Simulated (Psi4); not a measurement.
# A workflow on C2H2Cl2 (SMILES Cl/C=C\Cl), part 2 of 2

Psi4 1.11.

**4. A single-point energy at MP2/cc-pVTZ (density fitting, density fitting for correlation) (run 3)**

The input, c2h2cl2.xyz:

```xyz
6
C2H2Cl2
Cl     0.722056    -1.876502    -0.448359
C      0.647860    -0.212156    -0.025781
C     -0.476729     0.485708     0.103280
Cl    -2.055314    -0.153014    -0.129590
H      1.615616     0.264181     0.138646
H     -0.443419     1.541911     0.374959
```

The input, calc.py:

```python
import psi4

psi4.set_memory('1600 MB')
psi4.set_num_threads(1)
psi4.core.set_output_file('c2h2cl2.out', False)

with open('c2h2cl2.xyz') as f:
    atoms = ''.join(f.readlines()[2:])
geom = psi4.geometry('0 1\n' + atoms + '')

psi4.set_options(dict(basis='cc-pVTZ', freeze_core='true'))

energy_value = psi4.energy('mp2', molecule=geom)
print(f'mp2 energy: {energy_value:.10f} Eh')
```

Run with:

```bash
$ python calc.py
```

c2h2cl2.out, cut to the lines that bear on the results:

```text
[...]
  Running in c1 symmetry.
[...]
  Nuclear repulsion =  185.028015725015649
[...]
  Multiplicity = 1
[...]
  Nalpha       = 24
  Nbeta        = 24
[...]
    Number of basis functions: 156
[...]
   @DF-RHF iter   1:  -995.88870795975902   -2.78274e-01   1.65007e-03 ADIIS/DIIS
[...]
   @DF-RHF iter  11:  -995.93251476208877   -7.61702e-12   4.98027e-09 DIIS
[...]
    Orbital Energies [Eh]
    ---------------------
    Doubly Occupied:
       1A   -104.851952     2A   -104.851952     3A    -11.317364
       4A    -11.315633     5A    -10.576901     6A    -10.576898
       7A     -8.043820     8A     -8.043817     9A     -8.041816
      10A     -8.041815    11A     -8.041773    12A     -8.041773
      13A     -1.194932    14A     -1.134512    15A     -0.998903
      16A     -0.780004    17A     -0.696119    18A     -0.616777
      19A     -0.550780    20A     -0.547838    21A     -0.488385
      22A     -0.471090    23A     -0.456106    24A     -0.366707
[...]
  @DF-RHF Final Energy:  -995.93251476208877
   => Energetics <=
    Nuclear Repulsion Energy =            185.0280157250156492
    One-Electron Energy =               -1741.8257254600127908
    Two-Electron Energy =                 560.8651949729083981
    Total Energy =                       -995.9325147620887719
[...]
 Multipole Moments:
 ------------------------------------------------------------------------------------
     Multipole            Electronic (a.u.)      Nuclear  (a.u.)        Total (a.u.)
 ------------------------------------------------------------------------------------
 L = 1.  Multiply by 2.5417464519 to convert [e a0] to [Debye]
 Dipole X            :         -1.8843774            2.3393360            0.4549586
 Dipole Y            :         -2.8847977            3.5812959            0.6964982
 Dipole Z            :         -0.8209760            1.0191806            0.1982046
 Magnitude           :                                                    0.8552088
[...]
```

On the terminal:

```text
mp2 energy: -996.6306296079 Eh
```

Wall time 3.9 s (1 thread of Intel Xeon 6975P-C (Granite Rapids), shared host); peak memory 0.36 GiB.

**5. The excited states at TDA-CAM-B3LYP/def2-SVP (density fitting, save jk yes) (run 4)**

The input, input.dat:

```
memory 1600 MB

molecule molecule1 {
  Cl
  C 1 r2
  C 2 r3 1 a3
  Cl 3 r4 2 a4 1 d4
  H 2 r5 3 a5 4 d5
  H 3 r6 2 a6 5 d6

  r2 = 1.718757
  r3 = 1.329801
  a3 = 124.64871
  r4 = 1.718757
  a4 = 124.64866
  d4 = 0.00128
  r5 = 1.091093
  a5 = 120.42129
  d5 = 179.99873
  r6 = 1.091093
  a6 = 120.42135
  d6 = -0.0008
}

set globals {
  basis     def2-SVP
  reference rks
  save_jk   true
}

from psi4.driver.procrouting.response.scf_response import tdscf_excitations
result, w = energy('cam-b3lyp', return_wfn=True)
states = tdscf_excitations(w, states=4, tda=True)
```

Run with:

```bash
$ psi4 -n 1 input.dat output.dat
```

output.dat:

```text
Psi4 1.11 release

   => Loading Basis Set <=

    Name: DEF2-SVP
    Role: ORBITAL
    Keyword: BASIS

         ---------------------------------------------------------
                                   SCF
                              RKS Reference
                        1 Threads,   1525 MiB Core
         ---------------------------------------------------------

  ==> Geometry <==

    Molecular point group: c1
    Full point group: C1

    Geometry (in Angstrom), charge = 0, multiplicity = 1:

       Center              X                  Y                   Z               Mass
    ------------   -----------------  -----------------  -----------------  -----------------
         CL          -0.000010770060     1.121675903780    -1.265228955504    34.968852682000
         C           -0.000010770060     1.121675903780     0.453528044496    12.000000000000
         C           -0.000010770060     0.027710697735     1.209577532006    12.000000000000
         CL           0.000020817707    -1.580062389191     0.601966369330    34.968852682000
         H           -0.000052644652     2.111104606648     0.913435399122     1.007825032230
         H           -0.000039507507     0.108139994363     2.297702093840     1.007825032230

  Running in c1 symmetry.

  Rotational constants: A =      0.38695  B =      0.08338  C =      0.06860 [cm^-1]
  Rotational constants: A =  11600.46940  B =   2499.63506  C =   2056.50533 [MHz]
  Nuclear repulsion =  185.028012472595975

  Charge       = 0
  Multiplicity = 1
  Electrons    = 48
  Nalpha       = 24
  Nbeta        = 24

  ==> Algorithm <==

  SCF Algorithm Type is DF.
  DIIS enabled.
  MOM disabled.
  Fractional occupation disabled.
  Guess Type is SAD.
  Energy threshold   = 1.00e-06
  Density threshold  = 1.00e-06
  Integral threshold = 1.00e-12

  ==> Primary Basis <==

  Basis Set: DEF2-SVP
    Blend: DEF2-SVP
    Number of shells: 34
    Number of basis functions: 74
    Number of Cartesian functions: 78
    Spherical Harmonics?: true
    Max angular momentum: 2

  ==> DFT Potential <==

   => LibXC <=

    Version 7.1.2

   => Composite Functional: CAM-B3LYP <=

    CAM-B3LYP Hyb-GGA Exchange-Correlation Functional

    Deriv               =              1
    GGA                 =           TRUE
    Meta                =          FALSE

    Exchange Hybrid     =           TRUE
    MP2 Hybrid          =          FALSE

   => Exchange Functionals <=

    0.3500         Becke 88 [omega = 0.3300]
    0.4600   Short-range recipe for B88 functional - erf [omega = 0.3300]

   => Exact (HF) Exchange <=

    0.4600            HF,LR [omega = 0.3300]
    0.1900               HF

   => Correlation Functionals <=

    0.1900   Vosko, Wilk & Nusair (VWN5)
    0.8100   Lee, Yang & Parr

   => LibXC Density Thresholds  <==

    XC_HYB_GGA_XC_CAM_B3LYP:  1.00E-14

   => Molecular Quadrature <=

    Radial Scheme          =       TREUTLER
    Pruning Scheme         =           NONE
    Nuclear Scheme         =       TREUTLER

    Blocking Scheme        =         OCTREE
    BS radius alpha        =              1
    Pruning alpha          =              1
    Radial Points          =             75
    Spherical Points       =            302
    Total Points           =         126417
    Total Blocks           =           1017
    Max Points             =            256
    Max Functions          =             72
    Weights Tolerance      =       1.00E-15

   => Loading Basis Set <=

    Name: (DEF2-SVP AUX)
    Role: JKFIT
    Keyword: DF_BASIS_SCF

  ==> Integral Setup <==

  DFHelper Memory: AOs need 0.055 GiB; user supplied 0.900 GiB.
  SCF_SUBTYPE=INCORE selected. In-core MEM_DF algorithm will be used.
  Using in-core AOs.

  ==> MemDFJK: Density-Fitted J/K Matrices <==

    J tasked:                   Yes
    K tasked:                   Yes
    wK tasked:                  Yes
    Omega:                3.300E-01
    Memory [MiB]:               921
    Algorithm:                 Core
    Schwarz Cutoff:           1E-12
    Mask sparsity (%):       2.4470
    Fitting Condition:        1E-10

   => Auxiliary Basis Set <=

  Basis Set: (DEF2-SVP AUX)
    Blend: DEF2-UNIVERSAL-JKFIT
    Number of shells: 138
    Number of basis functions: 442
    Number of Cartesian functions: 528
    Spherical Harmonics?: true
    Max angular momentum: 4

  Cached 100.0% of DFT collocation blocks in 0.218 [GiB].

  Minimum eigenvalue in the overlap matrix is 3.0051146062E-03.
  Reciprocal condition number of the overlap matrix is 6.4694154956E-04.
    Using symmetric orthogonalization.

  ==> Pre-Iterations <==

  SCF Guess: Superposition of Atomic Densities via on-the-fly atomic UHF (no occupation information).

   -------------------------
    Irrep   Nso     Nmo
   -------------------------
     A         74      74
   -------------------------
    Total      74      74
   -------------------------

  ==> Iterations <==

                           Total Energy        Delta E     RMS |[F,P]|

   @DF-RKS iter SAD:  -997.19628107275867   -9.97196e+02   0.00000e+00
   @DF-RKS iter   1:  -997.33565084127076   -1.39370e-01   5.05728e-03 DIIS/ADIIS
   @DF-RKS iter   2:  -997.35774809332486   -2.20973e-02   4.30491e-03 DIIS/ADIIS
   @DF-RKS iter   3:  -997.41150525266994   -5.37572e-02   7.40259e-04 DIIS/ADIIS
   @DF-RKS iter   4:  -997.41308151628289   -1.57626e-03   1.04010e-04 DIIS/ADIIS
   @DF-RKS iter   5:  -997.41312720790461   -4.56916e-05   1.82331e-05 DIIS
   @DF-RKS iter   6:  -997.41312885768116   -1.64978e-06   5.34348e-06 DIIS
   @DF-RKS iter   7:  -997.41312906048472   -2.02804e-07   8.36743e-07 DIIS
  Energy and wave function converged.

  ==> Post-Iterations <==

   Electrons on quadrature grid:
      Ntotal   =   47.9999943879 ; deviation = -5.612e-06

    Orbital Energies [Eh]
    ---------------------

    Doubly Occupied:

       1A   -101.584215     2A   -101.584162     3A    -10.329173
       4A    -10.328409     5A     -9.539722     6A     -9.539678
       7A     -7.309995     8A     -7.309980     9A     -7.299825
      10A     -7.299818    11A     -7.299114    12A     -7.299089
      13A     -0.982041    14A     -0.936136    15A     -0.812490
      16A     -0.643648    17A     -0.583851    18A     -0.529303
      19A     -0.469126    20A     -0.463565    21A     -0.405064
      22A     -0.385300    23A     -0.372216    24A     -0.311019

    Virtual:

      25A      0.035999    26A      0.087940    27A      0.108467
      28A      0.129893    29A      0.221616    30A      0.354528
      31A      0.392056    32A      0.442968    33A      0.491641
      34A      0.501903    35A      0.521739    36A      0.597461
      37A      0.612977    38A      0.656130    39A      0.696435
      40A      0.708873    41A      0.782104    42A      0.791983
      43A      0.819421    44A      0.825657    45A      0.839600
      46A      0.841570    47A      0.852471    48A      0.859070
      49A      0.901619    50A      0.905531    51A      0.914945
      52A      0.951705    53A      1.003325    54A      1.091308
      55A      1.157321    56A      1.255007    57A      1.262124
      58A      1.268922    59A      1.416990    60A      1.540291
      61A      1.650288    62A      1.764222    63A      1.794916
      64A      1.916966    65A      2.031428    66A      2.035617
      67A      2.082595    68A      2.229619    69A      2.240773
      70A      2.473397    71A      2.600161    72A      2.776068
      73A      2.818523    74A      3.160327

    Final Occupation by Irrep:
              A
    DOCC [    24 ]
    NA   [    24 ]
    NB   [    24 ]

  @DF-RKS Final Energy:  -997.41312906048472

   => Energetics <=

    Nuclear Repulsion Energy =            185.0280124725959752
    One-Electron Energy =               -1741.9885852812647045
    Two-Electron Energy =                 611.1886642355851791
    DFT Exchange-Correlation Energy =     -51.6412204874011920
    Empirical Dispersion Energy =           0.0000000000000000
    VV10 Nonlocal Energy =                  0.0000000000000000
    Total Energy =                       -997.4131290604847209

Computation Completed

Properties will be evaluated at   0.000000,   0.000000,   0.000000 [a0]

Properties computed using the SCF density matrix

 Multipole Moments:

 ------------------------------------------------------------------------------------
     Multipole            Electronic (a.u.)      Nuclear  (a.u.)        Total (a.u.)
 ------------------------------------------------------------------------------------

 L = 1.  Multiply by 2.5417464519 to convert [e a0] to [Debye]
 Dipole X            :          0.0000724           -0.0000956           -0.0000232
 Dipole Y            :         -2.0982157            2.5000962            0.4018805
 Dipole Z            :         -3.0360151            3.6175159            0.5815008
 Magnitude           :                                                    0.7068601

 ------------------------------------------------------------------------------------

	total time  =          3 seconds =       0.05 minutes

******************************************************************************************
**********                               WARNING                                **********
**********       The names of excited state variables changed between 1.5       **********
**********     and 1.6. For a quick solution, remove the symmetry specifier     **********
**********   from the variable name. For full details, see 'Notes on Psivars'   **********
**********                        in the documentation.                         **********
******************************************************************************************

         ---------------------------------------------------------
                         TDSCF excitation energies
         ---------------------------------------------------------

  ==> Options <==

     Residual threshold  : 1.0000e-04
     Initial guess       : denominators
     Reference           : RHF
     Solver type         : TDA (Davidson)

  ==> Requested Excitations <==

      4 singlet states with A symmetry

  ==> Seeking the lowest 4 singlet states with A symmetry

                         Generalized Davidson Solver

  ==> Options <==

    Max number of iterations        = 60
    Eigenvector tolerance           = 1.0000e-04
    Max number of expansion vectors = 800

  => Iterations <=
                           Max[D[value]]     Max[|R|]   # vectors
  DavidsonSolver iter   1:   2.85058e-01  1.33428e-01     16
  DavidsonSolver iter   2:   9.63729e-03  2.68503e-02     20
  DavidsonSolver iter   3:   7.78090e-04  6.26104e-03     24
  DavidsonSolver iter   4:   5.70559e-05  1.81297e-03     28
  DavidsonSolver iter   5:   5.73233e-06  5.35433e-04     32
  DavidsonSolver iter   6:   3.21558e-07  1.29680e-04     34
  DavidsonSolver iter   7:   2.26832e-08  7.68495e-05     35      Converged

******************************************************************************************
**********                               WARNING                                **********
**********  Length-gauge rotatory strengths are **NOT** gauge-origin invariant  **********
******************************************************************************************

                                    Excitation Energy         Total Energy        Oscillator Strength             Rotatory Strength
     #   Sym: GS->ES (Trans)        au              eV              au          au (length)    au (velocity)    au (length)    au (velocity)
    ---- -------------------- --------------- --------------- --------------- --------------- --------------- --------------- ---------------
     1        A->A (1 A)       0.24600         6.69394        -997.16713       0.0056          0.0148          0.0000          0.0000
     2        A->A (1 A)       0.26293         7.15481        -997.15019       0.4541          0.0563         -0.0000         -0.0000
     3        A->A (1 A)       0.26915         7.32387        -997.14398       0.0005          0.0002          0.0000          0.0000
     4        A->A (1 A)       0.27522         7.48902        -997.13791       0.0000          0.0000          0.0000          0.0000

Contributing excitations
Only contributions with abs(coeff) > 1.00e-01 will be printed:

Excited State    1 (1 A):   0.24600 au   185.22 nm f = 0.0056
  Sums of squares: Xssq =  1.000000e+00
     24a  ->  26a     0.989191 (97.850%)

Excited State    2 (1 A):   0.26293 au   173.29 nm f = 0.4541
  Sums of squares: Xssq =  1.000000e+00
     19a  ->  26a    -0.111253 ( 1.238%)
     20a  ->  25a    -0.180298 ( 3.251%)
     24a  ->  25a    -0.955229 (91.246%)

Excited State    3 (1 A):   0.26915 au   169.29 nm f = 0.0005
  Sums of squares: Xssq =  1.000000e+00
     23a  ->  25a     0.995653 (99.132%)

Excited State    4 (1 A):   0.27522 au   165.55 nm f = 0.0000
  Sums of squares: Xssq =  1.000000e+00
     22a  ->  25a     0.994703 (98.943%)

******************************************************************************************
**********                               WARNING                                **********
**********       The names of excited state variables changed between 1.5       **********
**********     and 1.6. For a quick solution, remove the symmetry specifier     **********
**********   from the variable name. For full details, see 'Notes on Psivars'   **********
**********                        in the documentation.                         **********
******************************************************************************************

    Psi4 run time: 0:00:07.79
```

Wall time 9 s (1 thread of Intel Xeon 6975P-C (Granite Rapids), shared host); peak memory 0.5 GiB.

The roots found:

| excited state | energy (eV) | strength | label |
| --- | --- | --- | --- |
| 1 | 6.694 | 0.0056 | A 1 |
| 2 | 7.155 | 0.4541 | A 1 |
| 3 | 7.324 | 0.0005 | A 1 |
| 4 | 7.489 | 0.0000 | A 1 |

**6. Summary of results**

What follows sums up all 2 parts.

```
                                                                         quantity             value
                               run 1, CAM-B3LYP/def2-SVP: total energy at the end     -997.41313 Eh
                                         run 1, CAM-B3LYP/def2-SVP: dipole moment            1.80 D
                                           run 1, CAM-B3LYP/def2-SVP: HOMO energy          -8.46 eV
                                           run 1, CAM-B3LYP/def2-SVP: LUMO energy           0.98 eV
                                         run 1, CAM-B3LYP/def2-SVP: HOMO–LUMO gap           9.44 eV
                            run 2, CAM-B3LYP/def2-SVP: lowest harmonic wavenumber          169 cm⁻¹
                           run 2, CAM-B3LYP/def2-SVP: highest harmonic wavenumber         3248 cm⁻¹
                                     run 2, CAM-B3LYP/def2-SVP: zero-point energy       90.8 kJ/mol
run 2, CAM-B3LYP/def2-SVP: ideal-gas entropy at 600 K (symmetry number 2 as used)  82.0 cal/(mol K)
                                                 run 3, MP2/cc-pVTZ: total energy     -996.63063 Eh
                          run 3, MP2/cc-pVTZ: HOMO energy (Hartree–Fock orbitals)          -9.98 eV
                          run 3, MP2/cc-pVTZ: LUMO energy (Hartree–Fock orbitals)           3.43 eV
                        run 3, MP2/cc-pVTZ: HOMO–LUMO gap (Hartree–Fock orbitals)          13.41 eV
                 run 3, MP2/cc-pVTZ: correlation energy (12 core orbitals frozen)        -698.1 mEh
                 run 4, TDA-CAM-B3LYP/def2-SVP: ground-state or mean-field energy     -997.41313 Eh
       run 4, TDA-CAM-B3LYP/def2-SVP: dipole moment (CAM-B3LYP Kohn–Sham density)            1.80 D
        run 4, TDA-CAM-B3LYP/def2-SVP: HOMO energy (CAM-B3LYP Kohn–Sham orbitals)          -8.46 eV
        run 4, TDA-CAM-B3LYP/def2-SVP: LUMO energy (CAM-B3LYP Kohn–Sham orbitals)           0.98 eV
      run 4, TDA-CAM-B3LYP/def2-SVP: HOMO–LUMO gap (CAM-B3LYP Kohn–Sham orbitals)           9.44 eV
                          run 4, TDA-CAM-B3LYP/def2-SVP: lowest excitation energy           6.69 eV
```

The optimisation (run 1, CAM-B3LYP/def2-SVP) took 4 steps and changed the energy by -0.010 eV. All 12 modes (run 2, CAM-B3LYP/def2-SVP) are real, so the shape is a minimum at this level. At CAM-B3LYP/def2-SVP: Experiment gives 1.90 D for the dipole moment (NIST CCCBDB), so the computed value is 0.10 D (5 %) too low. The brightest of the 4 transitions from the ground state lies at 7.15 eV (173 nm, f = 0.454); the lowest, at 6.69 eV, has f = 0.006. The basis has no diffuse functions, so Rydberg states are missing or pushed up, and the true lowest state may lie lower.
